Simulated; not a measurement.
Property card for Li

Li:
```yaml
crystal:
  lattice:
    - [-3.43361, 3.43361, 3.43361]
    - [3.43361, -3.43361, 3.43361]
    - [3.43361, 3.43361, -3.43361]
  atoms:
    - { symbol: Li, position: [0.00011, 0.50000, 0.00000] }
    - { symbol: Li, position: [0.50000, 0.00000, 0.50011] }
    - { symbol: Li, position: [0.00000, 0.00011, 0.50000] }
    - { symbol: Li, position: [0.99989, 0.99989, 0.99989] }
    - { symbol: Li, position: [0.49989, 0.49989, 0.49989] }
    - { symbol: Li, position: [0.00000, 0.50011, 0.50000] }
    - { symbol: Li, position: [0.50000, 0.00000, 0.00011] }
    - { symbol: Li, position: [0.50011, 0.50000, 0.00000] }
```

Space group Im-3m (No. 229), bcc (W type); conventional cell a = b = c = 3.434 Å, α = β = γ = 90.00°.

Method: the unnamed program at the PBEsol level (PAW). Geometry: relaxed at this level of theory. Other levels are named where they apply.

### Cell and energy

```json
{
 "volume_per_atom": "20.24 Å³",
 "density": "0.57 g/cm³"
}
```

### Electronic structure

```json
{
 "electronic_character": "metallic (no gap)",
 "Density of states at the Fermi level": "0.43 states/eV per atom (mean over ±0.08 eV)"
}
```

### Mechanics

```json
{
 "Bulk modulus (Birch–Murnaghan fit)": "137 kbar",
 "Pressure derivative B′": "3.3",
 "mechanical_stability": "stable (all eigenvalues of C positive)"
}
```

### Phonons

```json
{
 "highest_zone_centre_frequency": "333 cm⁻¹",
 "zone_centre_stability": "no imaginary mode at Γ"
}
```

Measured values beside these (the calculation is for a static lattice, so differences also hold thermal and zero-point effects unless the basis says static lattice):

```tsv
quantity	measured	PBEsol	basis and source
a (Å)	3.449	3.434	static lattice; 0 K; as given in Gábor I. Csonka, John P. Perdew, Adrienn Ruzsinszky et al., Physical Review B (2009), arXiv:0903.4037
B₀ (GPa)	13.8	13.7	static lattice; 0 K; corrected for temperature and zero-point phonon effects; as given in H. Levämäki, M. P. J. Punkkinen, K. Kokko et al., Physical Review B (2014), arXiv:1402.3671
```

Symmetry was held in the PBEsol relaxation. As this level gives no gap, phonon frequencies hold no LO–TO term and depend on the k-mesh and smearing (Fermi–Dirac, 0.1 eV here). Point labels and valley counts follow the cell and symmetry of the run, lower than the named group.

Potentials: the earlier of the program's two PAW sets. The files were generated under PBE; for other functionals the program regenerates the frozen cores, and for LDA and PBEsol the local potential too.
